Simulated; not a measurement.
BaTiO₃ (cubic perovskite): measured values beside static-lattice DFT from the program (plane waves, PAW), each functional on its own relaxed cell.

Basis and source of the measured values:
- a, V: high temperature; as given in Yubo Zhang, Jianwei Sun, John P. Perdew et al., Physical review. B. (2017), arXiv:1702.04817
- B₀, gap: temperature not stated; as given in Yu-ichiro Matsushita, Kazuma Nakamura, Atsushi Oshiyama, Physical Review B (2011), arXiv:1104.2769
- ε∞: temperature not stated; as given in arXiv:cond-mat/9706294

```
quantity                           measured  PBEsol
---------------------------------  --------  ------
a (Å)                                 4.001   3.970
V (Å³/atom)                           12.81   12.52
B₀ (GPa)                                162     180
gap (eV)                               3.20    1.82
ε∞                                     5.40    6.73
gap with spin–orbit coupling (eV)      3.20    1.80
```

Where the basis is not the static lattice, differences also hold thermal and zero-point effects, which the calculations leave out.

Not the usual ambient phase: BaTiO3, cubic perovskite. The cell was relaxed under the symmetry of its start. Rows with no word on spin ran without spin polarisation. Spin–orbit coupling is left out wherever it is not named.

Potentials: the earlier of the program's two PAW sets. The files were generated under PBE; for other functionals the program regenerates the frozen cores, and for LDA and PBEsol the local potential too.

The program is a plane-wave DFT code.
